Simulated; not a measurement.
Property card for P

P:
```
P
1.0
    1.65018    -5.50860     0.00000
    1.65018     5.50860     0.00000
    0.00000     0.00000     4.55658
P
4
Cartesian
  1.65018   1.05102   2.68142
  1.65018  -1.05102   1.87516
  1.65018  -4.45757   4.15345
  1.65018   4.45757   0.40313
```

Space group Cmce (No. 64), black phosphorus; conventional cell a = 3.300 Å, b = 11.017 Å, c = 4.557 Å, α = 90.00°, β = 90.00°, γ = 90.00°.

Method: the unnamed program at the r²SCAN level (PAW). Structure relaxed to zero pressure with the same functional. Other levels are named where they apply.

Cell and energy:

```
Property             Result
---------------  ----------
Volume per atom    20.71 Å³
Density          2.48 g/cm³
```

Electronic structure:

```
Property                                          Value
-----------------------  ------------------------------
Band gap                               0.25 eV (direct)
Valence-band maximum     at Y (k = 0.500, 0.500, 0.000)
Conduction-band minimum  at Y (k = 0.500, 0.500, 0.000)
```

Measured values beside these (the calculation is for a static lattice, so differences also hold thermal and zero-point effects unless the basis says static lattice):

| quantity | measured | r²SCAN | basis and source |
|---|---|---|---|
| gap (eV) | 0.35 | 0.25 | temperature not stated; as given in arXiv:1807.05623 |
| V (Å³/atom) | 18.97 | 20.71 | temperature not stated; as given in S. Appalakondaiah, G. Vaitheeswaran, S. Lebègue et al., Physical Review B (2012), arXiv:1211.3512 |

Symmetry was held in the r²SCAN relaxation. A crystal of weakly bound layers computed without a dispersion correction: the cell and the soft elastic constants depend strongly on that.

Potentials: the later of the program's two PAW sets.
